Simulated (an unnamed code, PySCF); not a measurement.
# Zinc-blende BAs: properties by level of theory

Reference values: lattice constant a 4.777 Å (measured, room temperature, no zero-point or thermal correction; as tabulated in Lucero et al. (2012), arXiv:1111.4515); bulk modulus 142 GPa (measured, temperature not stated, no zero-point or thermal correction; as tabulated in PMC11618452 (zinc blende boron arsenide), quoting Tian et al.).

```
level (code)                   lattice parameter a (Å)  bulk modulus (GPa)
-----------------------------  -----------------------  ------------------
rVV10 (unnamed code)                                   4.835                 127
B3LYP (VWN-RPA form) (unnamed code)                      [?]                 132
Hartree–Fock (unnamed code)                              [?]                 [?]
CCSD (PySCF)                                       [?]                 146
```

**Question.** What belongs in the gaps?

**Answer.** 
- B3LYP (VWN-RPA form) (unnamed code), lattice parameter a (Å): 4.822
- Hartree–Fock (unnamed code), lattice parameter a (Å): 4.827
- Hartree–Fock (unnamed code), bulk modulus (GPa): 149
- CCSD (PySCF), lattice parameter a (Å): 4.759

Differences from the reference values (errors of the level alone only where the reference is corrected to a static lattice):

```
level                 lattice constant a (%)  bulk modulus (%)
--------------------  ----------------------  ----------------
rVV10                                  +1.21             -10.6
B3LYP (VWN-RPA form)                   +0.94              -7.0
Hartree–Fock                           +1.05              +4.9
CCSD                                   -0.38              +2.8
```

Nearest: lattice constant a, not ranked (reference at room or unstated temperature); bulk modulus, not ranked (reference at room or unstated temperature).

The unnamed code's density-functional and Hartree–Fock values are scalar-relativistic unless marked +SOC, with PAW data made under PBE.

Differences are worked out from the printed values.

The CCSD values come from local natural orbitals with an MP2 correction and GTH-HF pseudopotentials, extrapolated from k-meshes of at most 4×4×4 and double- and triple-zeta bases. Their small differences from the reference values may lie within that numerical uncertainty.

Static lattice: no zero-point or thermal effects.
